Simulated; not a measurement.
# BSiHO (singlet): correlated methods under varied settings at a displaced geometry (v2)

What do other methods and options give for BSiHO (singlet) at this geometry, and how long do they take?

The runs use an electronic-structure code, Gaussian basis; the settings change from run to run.

14 further runs of the same task are left out: 6 that didn't finish, 8 set aside as unsound or not needed. Runs told in other sessions of the task aren't counted.

## Step 1: The system

The geometry is a PBE0/def2-TZVP stationary point (not a proven minimum) with its atoms shifted at random (size 0.100 Å).

4 atoms, charge 0, spin multiplicity 1.

Atoms are counted from 1 here; the program's logs count them from 0.

Bond lengths: O1–B2 1.205 Å, B2–Si3 2.042 Å, Si3–H4 1.468 Å. Angles: O1–B2–Si3 168.6°, B2–Si3–H4 88.1°.

## Step 2: CISD/cc-pVDZ

The input, in.yaml:

```yaml
crystal:
  periodic: [false, false, false]
  atoms:
    - {symbol: O, position_ang: [0.076315, 0.034989, 1.912210]}
    - {symbol: B, position_ang: [-0.088559, 0.060902, 0.718660]}
    - {symbol: Si, position_ang: [-0.011939, -0.092612, -1.316621]}
    - {symbol: H, position_ang: [0.071170, 1.371953, -1.374774]}
basis:
  gaussian: {orbitals: cc-pVDZ}
correlation: {active_space: {ras: {orbitals: [7, 0, 37], electrons: 14, max_holes: 2, max_particles: 2}, fixed_orbitals: true}}
accuracy: high
scf: {lower_state_search: light}
```

Run with:

```console
dft run in.yaml --threads 1 --pin off --events-out ev --progress --plain --max-ram 2393MiB
```

The program printed:

```text
Functional definition: HF
  name "HF"
  cite "Fock, Z. Phys. 61, 126 (1930) doi:10.1007/BF01340294"
  parent pbe
  exchange = exact_x
  correlation = 0
1048 factors; integrals over basis functions are off by at most 3.8e-9 eV
mean field evaluation 1: about -10582.1819 eV, gradient 4.2e1 eV
mean field evaluation 2: about -10582.1862 eV, gradient 4.2e1 eV
mean field evaluation 4: about -10586.5124 eV, gradient 2.9e0 eV
mean field evaluation 8: about -10586.5663 eV, gradient 2.5e-4 eV
mean field -10586.56626449 eV, -389.0491343875 hartree, gradient 4.1e-8 eV, S^2 0.000000; 0 other end points of the search recorded, 0 dependent functions left out
reference -10586.56626449 eV, -389.0491343875 hartree; 14, 14 occupied and 37, 37 virtual orbitals, 1048 factors
state -10595.40868567 eV, -389.3740873724 hartree
Total energy: -10595.40868567 eV, -389.3740873724 hartree
```

Run time: 2.7 s. Hardware: 1 thread of Arm Neoverse V1, shared host.

From the report: 95,572 determinants.

## Step 3: MP2 on UHF/cc-pVDZ

The input, in.yaml:

```yaml
crystal:
  periodic: [false, false, false]
  atoms:
    - {symbol: O, position_ang: [0.076315, 0.034989, 1.912210]}
    - {symbol: B, position_ang: [-0.088559, 0.060902, 0.718660]}
    - {symbol: Si, position_ang: [-0.011939, -0.092612, -1.316621]}
    - {symbol: H, position_ang: [0.071170, 1.371953, -1.374774]}
basis:
  gaussian: {orbitals: cc-pVDZ, point_charges: [{charge: -1.00, position_ang: [3.490, -0.626, 0.351]}]}
magnetization: {spin_polarized: true, initial_magnetization: 0}
correlation: {method: mp2, electrons: valence}
scf: {lower_state_search: full}
```

Same command.

The program printed, cut to the lines that bear on the results:

```text
Functional definition: HF
  name "HF"
  cite "Fock, Z. Phys. 61, 126 (1930) doi:10.1007/BF01340294"
  parent pbe
[...]
487 factors; integrals over basis functions are off by at most 1.3e-3 eV
[...]
mean field -10587.01385870 eV, -389.0655831714 hartree, gradient 6.9e-6 eV, S^2 0.268695; 7 other end points of the search recorded, 0 dependent functions left out
7 core orbitals not correlated: weight in the atoms' cores, before any rotation towards them, 1.000 or more for the frozen orbitals, at most 0.000 for the correlated occupied ones
reference -10587.01385870 eV, -389.0655831714 hartree; 7, 7 occupied and 37, 37 virtual orbitals, 487 factors
second order -9.02930033 eV of doubles, -0.00000000 eV of singles
Total energy: -10596.04315903 eV, -389.3974038383 hartree
```

Wall time 1.2 s (1 thread of Arm Neoverse V1, shared host).

From the report: ⟨S²⟩ of the determinant 0.269 (pure singlet: 0.00).

## Step 4: MP2 on RHF/cc-pVDZ

The input, in.yaml:

```yaml
crystal:
  periodic: [false, false, false]
  atoms:
    - {symbol: O, position_ang: [0.076315, 0.034989, 1.912210]}
    - {symbol: B, position_ang: [-0.088559, 0.060902, 0.718660]}
    - {symbol: Si, position_ang: [-0.011939, -0.092612, -1.316621]}
    - {symbol: H, position_ang: [0.071170, 1.371953, -1.374774]}
basis:
  gaussian: {orbitals: cc-pVDZ}
magnetization: {spin_polarized: false}
correlation: {method: mp2, electrons: valence}
accuracy: high
scf: {lower_state_search: off}
```

Launched as before.

The program printed, cut to the lines that bear on the results:

```text
Functional definition: HF
  name "HF"
  cite "Fock, Z. Phys. 61, 126 (1930) doi:10.1007/BF01340294"
  parent pbe
[...]
1048 factors; integrals over basis functions are off by at most 3.8e-9 eV
[...]
mean field -10586.56626449 eV, -389.0491343875 hartree, gradient 4.1e-8 eV, S^2 0.000000; 0 other end points of the search recorded, 0 dependent functions left out
7 core orbitals not correlated: weight in the atoms' cores, before any rotation towards them, 1.000 or more for the frozen orbitals, at most 0.000 for the correlated occupied ones
reference -10586.56626449 eV, -389.0491343875 hartree; 7, 7 occupied and 37, 37 virtual orbitals, 1048 factors
second order -9.23256764 eV of doubles, -0.00000000 eV of singles
Total energy: -10595.79883212 eV, -389.3884249901 hartree
Checks for a lower state left out: stability, starts, cluster_reference, orbital_swaps, neighbouring_geometries, increment
```

Run time: 0.66 s. Hardware: 1 thread of Arm Neoverse V1, shared host.

## Step 5: CCSDT/6-31G

in.yaml, as its differences from that of step 4:

```diff
@@ -8,6 +8,5 @@
 basis:
-  gaussian: {orbitals: cc-pVDZ}
-magnetization: {spin_polarized: false}
-correlation: {method: mp2, electrons: valence}
-accuracy: high
-scf: {lower_state_search: off}
+  gaussian: {orbitals: 6-31G}
+magnetization: {spin_polarized: true, initial_magnetization: 0}
+hamiltonian: {xc: {name: PBE0}}
+correlation: {method: ccsdt, electrons: outside_noble_gas}
```

Same command.

The program printed, cut to the lines that bear on the results:

```text
Functional definition: PBE0
  name "PBE0"
  cite "Adamo & Barone, J. Chem. Phys. 110, 6158 (1999) doi:10.1063/1.478522"
  cite "Perdew, Burke & Ernzerhof, Phys. Rev. Lett. 77, 3865 (1996) doi:10.1103/PhysRevLett.77.3865"
  parent pbe
[...]
662 factors; integrals over basis functions are off by at most 1.4e-7 eV
[...]
mean field -10607.70225073 eV, -389.8258675556 hartree, gradient 4.1e-6 eV, S^2 0.000000; 4 other end points of the search recorded, 0 dependent functions left out
7 core orbitals not correlated: weight in the atoms' cores, before any rotation towards them, 1.000 or more for the frozen orbitals, at most 0.000 for the correlated occupied ones
reference -10583.57200899 eV, -388.9390975277 hartree; 7, 7 occupied and 19, 19 virtual orbitals, 662 factors
second order -6.69546774 eV of doubles, -0.26578908 eV of singles
cycle   1  -6.29784821 eV  change    6.4e-1 eV  update   1.5e-1
[...]
cycle  17  -7.14186332 eV  change   -2.0e-7 eV  update   1.4e-6
Total energy: -10590.71387232 eV, -389.2015561639 hartree
```

It took 12 s on 1 thread of Arm Neoverse V1, shared host.

From the report: ⟨S²⟩ of the determinant 0.000 (pure singlet: 0.00); correlation -7.1419 eV; T1 0.011; largest double amplitude 0.11. The orbitals are Kohn-Sham ones, so correlation energy and T1 don't compare with those on Hartree-Fock orbitals.

## Step 6: MRCISD+Q(4,4)/STO-3G

The input, in.yaml:

```yaml
crystal:
  periodic: [false, false, false]
  atoms:
    - {symbol: O, position_ang: [0.076315, 0.034989, 1.912210]}
    - {symbol: B, position_ang: [-0.088559, 0.060902, 0.718660]}
    - {symbol: Si, position_ang: [-0.011939, -0.092612, -1.316621]}
    - {symbol: H, position_ang: [0.071170, 1.371953, -1.374774]}
basis:
  gaussian: {orbitals: STO-3G}
correlation: {method: fic_mrcisd_q, electrons: outside_noble_gas, active_space: {window: {electrons: 4, orbitals: 4}, states: [{multiplicity: 1, weights: [0.5, 1]}, {multiplicity: 3, weights: [1]}]}}
```

Launched as before.

The program printed, cut to the lines that bear on the results:

```text
Functional definition: HF
  name "HF"
  cite "Fock, Z. Phys. 61, 126 (1930) doi:10.1007/BF01340294"
  parent pbe
[...]
336 factors; integrals over basis functions are off by at most 4.2e-8 eV
[...]
mean field -10459.31201429 eV, -384.3726269488 hartree, gradient 1.8e-6 eV, S^2 0.000000; 0 other end points of the search recorded, 0 dependent functions left out; unrestricted orbitals would lower it
reference -10459.31201429 eV, -384.3726269488 hartree; 14, 14 occupied and 6, 6 virtual orbitals, 336 factors
state -10460.22680106 eV, -384.4062447425 hartree
state -10456.42054570 eV, -384.2663674379 hartree
contracted CI cycle   1: correlation 0.00000000 eV, 0.0000000000 hartree, residual 1.30e1 eV
contracted CI cycle   2: correlation -3.18554852 eV, -0.1170667490 hartree, residual 3.27e0 eV
contracted CI cycle   3: correlation -3.48817646 eV, -0.1281881206 hartree, residual 9.88e-1 eV
[...]
contracted CI cycle   2: correlation -3.15189611 eV, -0.1158300457 hartree, residual 3.18e0 eV
contracted CI cycle   3: correlation -3.44392482 eV, -0.1265619029 hartree, residual 9.50e-1 eV
contracted CI cycle   4: correlation -3.46775708 eV, -0.1274377222 hartree, residual 3.15e-1 eV
contracted CI cycle   5: correlation -3.46998752 eV, -0.1275196895 hartree, residual 1.05e-1 eV
contracted CI cycle   6: correlation -3.47026808 eV, -0.1275299997 hartree, residual 3.26e-2 eV
contracted CI cycle   7: correlation -3.47029965 eV, -0.1275311598 hartree, residual 1.22e-2 eV
contracted CI cycle   8: correlation -3.47030376 eV, -0.1275313111 hartree, residual 4.93e-3 eV
contracted CI cycle   9: correlation -3.47030441 eV, -0.1275313347 hartree, residual 1.92e-3 eV
contracted CI cycle  10: correlation -3.47030452 eV, -0.1275313387 hartree, residual 6.99e-4 eV
state -10458.76306775 eV, -384.3524535356 hartree; corrected -10462.56852717 eV, -384.4923015898 hartree
Total energy: -10462.09551758 eV, -384.4749188079 hartree
```

Run time: 0.81 s. Hardware: 1 thread of Arm Neoverse V1, shared host.

From the report: 36 determinants; active occupations (of the averaged states) 1.93, 1.19, 0.81, 0.06.

## Step 7: CCSD(T) on RHF/6-31++G**

The input, in.yaml:

```yaml
crystal:
  periodic: [false, false, false]
  atoms:
    - {symbol: O, position_ang: [0.076315, 0.034989, 1.912210]}
    - {symbol: B, position_ang: [-0.088559, 0.060902, 0.718660]}
    - {symbol: Si, position_ang: [-0.011939, -0.092612, -1.316621]}
    - {symbol: H, position_ang: [0.071170, 1.371953, -1.374774]}
basis:
  gaussian: {orbitals: "6-31++G**"}
magnetization: {spin_polarized: false}
correlation: {method: ccsd_t, electrons: all}
scf: {omitted_lower_state_checks: [cluster_reference]}
```

Same command.

The program printed, cut to the lines that bear on the results:

```text
Functional definition: HF
  name "HF"
  cite "Fock, Z. Phys. 61, 126 (1930) doi:10.1007/BF01340294"
  parent pbe
[...]
576 factors; integrals over basis functions are off by at most 2.0e-3 eV
[...]
mean field -10586.06891505 eV, -389.0308571328 hartree, gradient 2.9e-6 eV, S^2 0.000000; 0 other end points of the search recorded, 0 dependent functions left out; unrestricted orbitals would lower it
reference -10586.06891505 eV, -389.0308571328 hartree; 14, 14 occupied and 53, 53 virtual orbitals, 576 factors
second order -9.61726075 eV of doubles, -0.00000000 eV of singles
cycle   1  -9.68267549 eV  change   -6.5e-2 eV  update   1.2e-1
[...]
cycle  11  -10.20905213 eV  change    2.3e-5 eV  update   1.3e-5
perturbative correction -0.36453910 eV, -0.0133965647 hartree
Total energy: -10596.64250628 eV, -389.4194294434 hartree
Checks for a lower state left out: cluster_reference
```

Run time: 4.9 s. Hardware: 1 thread of Arm Neoverse V1, shared host.

From the report: correlation -10.5736 eV; T1 0.016; largest double amplitude 0.09.

## Step 8: BCCD(T) on RHF/def2-mTZVP

in.yaml, as its differences from that of step 7:

```diff
@@ -8,5 +8,5 @@
 basis:
-  gaussian: {orbitals: "6-31++G**"}
+  gaussian: {orbitals: def2-mTZVP, fitting: {mean_field: def2-universal-jkfit}}
 magnetization: {spin_polarized: false}
-correlation: {method: ccsd_t, electrons: all}
-scf: {omitted_lower_state_checks: [cluster_reference]}
+correlation: {method: bccd_t, electrons: valence, diis_vectors: 1}
+accuracy: high
```

Launched as before.

The program printed, cut to the lines that bear on the results:

```text
Functional definition: HF
  name "HF"
  cite "Fock, Z. Phys. 61, 126 (1930) doi:10.1007/BF01340294"
  parent pbe
[...]
298 factors; integrals over basis functions are off by at most 8.8e-1 eV
[...]
mean field -10587.34058725 eV, -389.0775902241 hartree, gradient 2.9e-8 eV, S^2 0.000000; 0 other end points of the search recorded, 0 dependent functions left out; unrestricted orbitals would lower it
7 core orbitals not correlated: weight in the atoms' cores, before any rotation towards them, 1.000 or more for the frozen orbitals, at most 0.000 for the correlated occupied ones
reference -10587.34058725 eV, -389.0775902241 hartree; 7, 7 occupied and 54, 54 virtual orbitals, 298 factors
second order -9.35415876 eV of doubles, -0.00000000 eV of singles
cycle   1  -9.30679665 eV  change    4.7e-2 eV  update   1.2e-1
[...]
cycle  40  -9.83570177 eV  change    1.1e-9 eV  update   1.6e-9
perturbative correction -0.47342374 eV, -0.0173980016 hartree
Total energy: -10597.64971276 eV, -389.4564435991 hartree
```

Wall time 3.9 s (1 thread of Arm Neoverse V1, shared host).

From the report: correlation -10.3091 eV; largest double amplitude 0.09.

## Step 9: MP2 on RHF/cc-pVDZ

in.yaml, as its differences from that of step 8:

```diff
@@ -8,5 +8,6 @@
 basis:
-  gaussian: {orbitals: def2-mTZVP, fitting: {mean_field: def2-universal-jkfit}}
+  gaussian: {orbitals: cc-pVDZ}
 magnetization: {spin_polarized: false}
-correlation: {method: bccd_t, electrons: valence, diis_vectors: 1}
-accuracy: high
+correlation: {method: mp2, electrons: outside_noble_gas}
+scf: {lower_state_search: off}
+output: {forces: true}
```

Launched as before.

The program printed, cut to the lines that bear on the results:

```text
Functional definition: HF
  name "HF"
  cite "Fock, Z. Phys. 61, 126 (1930) doi:10.1007/BF01340294"
  parent pbe
[...]
487 factors; integrals over basis functions are off by at most 1.3e-3 eV
[...]
mean field -10586.56620559 eV, -389.0491322230 hartree, gradient 8.9e-7 eV, S^2 0.000000; 0 other end points of the search recorded, 0 dependent functions left out; unrestricted orbitals would lower it
7 core orbitals not correlated: weight in the atoms' cores, before any rotation towards them, 1.000 or more for the frozen orbitals, at most 0.000 for the correlated occupied ones
reference -10586.56620559 eV, -389.0491322230 hartree; 7, 7 occupied and 37, 37 virtual orbitals, 487 factors
second order -9.23252940 eV of doubles, -0.00000000 eV of singles
[...]
Total energy: -10595.79873499 eV, -389.3884214204 hartree
Atom 0 at     0.076315     0.034989     1.912210 Å, force     0.049505     0.045388     1.685987 eV/Å
Atom 1 at    -0.088559     0.060902     0.718660 Å, force     0.045854    -0.204245    -1.542318 eV/Å
Atom 2 at    -0.011939    -0.092612    -1.316621 Å, force    -0.157269    -0.856336     0.065641 eV/Å
Atom 3 at     0.071170     1.371953    -1.374774 Å, force     0.061910     1.015193    -0.209310 eV/Å
Dipole moment:    -0.050777     0.055183    -0.544106 e Å
Checks for a lower state left out: starts, cluster_reference, orbital_swaps, neighbouring_geometries, increment
```

Run time: 0.63 s. Hardware: 1 thread of Arm Neoverse V1, shared host.

## Step 10: CCSD/cc-pVDZ

in.yaml, as its differences from that of step 9:

```diff
@@ -9,5 +9,6 @@
   gaussian: {orbitals: cc-pVDZ}
-magnetization: {spin_polarized: false}
-correlation: {method: mp2, electrons: outside_noble_gas}
-scf: {lower_state_search: off}
+magnetization: {spin_polarized: true, initial_magnetization: 0}
+hamiltonian: {xc: {name: PBE0}, pseudopotentials: {relativity: scalar}}
+correlation: {method: ccsd, electrons: outside_noble_gas}
+scf: {lower_state_search: full}
 output: {forces: true}
```

Same command.

The program printed, cut to the lines that bear on the results:

```text
Functional definition: PBE0
  name "PBE0"
  cite "Adamo & Barone, J. Chem. Phys. 110, 6158 (1999) doi:10.1063/1.478522"
  cite "Perdew, Burke & Ernzerhof, Phys. Rev. Lett. 77, 3865 (1996) doi:10.1103/PhysRevLett.77.3865"
  parent pbe
[...]
487 factors; integrals over basis functions are off by at most 1.3e-3 eV
[...]
mean field -10626.10491947 eV, -390.5021531578 hartree, gradient 5.1e-6 eV, S^2 0.000000; 4 other end points of the search recorded, 0 dependent functions left out
7 core orbitals not correlated: weight in the atoms' cores, before any rotation towards them, 1.000 or more for the frozen orbitals, at most 0.000 for the correlated occupied ones
reference -10602.44457923 eV, -389.6326516916 hartree; 7, 7 occupied and 37, 37 virtual orbitals, 487 factors
second order -9.75590361 eV of doubles, -0.27792284 eV of singles
cycle   1  -9.62249288 eV  change    3.9e-1 eV  update   1.4e-1
[...]
cycle  20  -10.21618677 eV  change   -4.0e-8 eV  update   4.1e-8
[...]
the multipliers restart with 30 DIIS vectors
Total energy: -10612.66076600 eV, -390.0080896308 hartree
Relativity: scalar
Atom 0 at     0.076315     0.034989     1.912210 Å, force    -0.087909     0.079118     0.723008 eV/Å
Atom 1 at    -0.088559     0.060902     0.718660 Å, force     0.180132    -0.239142    -0.433281 eV/Å
Atom 2 at    -0.011939    -0.092612    -1.316621 Å, force    -0.158903    -0.908303    -0.071827 eV/Å
Atom 3 at     0.071170     1.371953    -1.374774 Å, force     0.066680     1.068327    -0.217900 eV/Å
Dipole moment:    -0.056522     0.042790    -0.611532 e Å
```

It took 43 s on 1 thread of Arm Neoverse V1, shared host.

From the report: ⟨S²⟩ of the determinant 0.000 (pure singlet: 0.00); correlation -10.2162 eV; T1 0.011; largest double amplitude 0.09. The orbitals are Kohn-Sham ones, so correlation energy and T1 don't compare with those on Hartree-Fock orbitals.

## Step 11: All runs side by side

Where basis and cores are those of an earlier RCCSDT(Q)/cc-pVDZ run (-10596.9100 eV), and the records show the same count of frozen orbitals and kind of state, the miss against it is given; a blank cell means that this couldn't be shown.

```
                                          level         correlated  functions  energy (eV)  from RCCSDT(Q) (meV)    time
                                   CISD/cc-pVDZ            valence         51  -10595.4087                         2.7 s
     MP2 on UHF/cc-pVDZ (beside a point charge)            valence         51  -10596.0432                         1.2 s
                             MP2 on RHF/cc-pVDZ            valence         51  -10595.7988                1111.1  0.66 s
                 CCSDT/6-31G (on PBE0 orbitals)  outside noble gas         33  -10590.7139                          12 s
  MRCISD+Q(4,4)/STO-3G (mean of several states)  outside noble gas         20  -10462.0955                        0.81 s
                       CCSD(T) on RHF/6-31++G**                all         67  -10596.6425                         4.9 s
                      BCCD(T) on RHF/def2-mTZVP            valence         68  -10597.6497                         3.9 s
                             MP2 on RHF/cc-pVDZ  outside noble gas         51  -10595.7987                1111.2  0.63 s
CCSD/cc-pVDZ (on PBE0 orbitals, relativity set)  outside noble gas         51  -10612.6608                          43 s
```

## Step 12: Results

| quantity | value |
| --- | --- |
| runs | 9 |
| quickest | MP2 on RHF/cc-pVDZ, 0.63 s |
| slowest | CCSD/cc-pVDZ (on PBE0 orbitals, relativity set), 43 s |

Total energies in different bases, with other cores or another treatment of relativity can't be set against each other. CCSD/cc-pVDZ (on PBE0 orbitals, relativity set) took 68 times as long as MP2 on RHF/cc-pVDZ; the jobs differ in more than the method. Among the correlated runs with a miss given, it spans +1111 to +1111 meV.
